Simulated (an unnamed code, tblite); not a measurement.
**Cubic perovskite KTaO3, band gap**

Reference value: 3.64 eV (measured, temperature not stated, no zero-point or thermal correction, indirect; as tabulated in Himmetoglu and Janotti (2016), arXiv:1601.06205).

```
level (code)              value (eV)  cell (Å³/atom)
-------------------  ---------------  --------------
IPEA1-xTB (tblite)              1.17           11.82
LDA+SOC (unnamed code)     1.93 (indirect)           12.69
PBE+SOC (unnamed code)     2.08 (indirect)           12.69
PBEsol+SOC (unnamed code)                ?           12.69
r²SCAN+SOC (unnamed code)                ?           12.69
HSE06+SOC (unnamed code)   3.45 (indirect)           12.69
```

Task: Some entries are withheld; supply them.

Result: 
- PBEsol+SOC (unnamed code), value (eV): 1.99 (indirect)
- r²SCAN+SOC (unnamed code), value (eV): 2.48 (indirect)

Differences against the reference: IPEA1-xTB -2.47 eV, LDA+SOC -1.71 eV, PBE+SOC -1.56 eV, PBEsol+SOC -1.65 eV, r²SCAN+SOC -1.16 eV, HSE06+SOC -0.19 eV.

Leaving aside IPEA1-xTB (doubt noted below): Of the ranked levels HSE06+SOC (-0.19 eV) comes nearest. Among them LDA+SOC (-1.71 eV) misses by most. Of the ranked levels only HSE06+SOC lands within 0.5 eV.

Density-functional gaps are differences of (generalised) Kohn–Sham levels of a static lattice; semilocal ones lie below quasiparticle gaps as a rule. Measured gaps hold zero-point and thermal shifts unless a correction is named. Spin–orbit coupling is included only where a level's name says +SOC; with heavier elements it mostly lowers gaps and can invert bands.  IPEA1-xTB: the gap is read on the k mesh or supercell of the run alone and can be too large. IPEA1-xTB: this parameter set was refitted to ionisation energies, not structures. Values are at the measured cell; IPEA1-xTB at the level's own equilibrium cell. Cutoffs and k meshes differ between the levels. The unnamed code's density-functional and Hartree–Fock values are scalar-relativistic unless marked +SOC, with PAW data made under PBE.

Differences are worked out from the printed values.
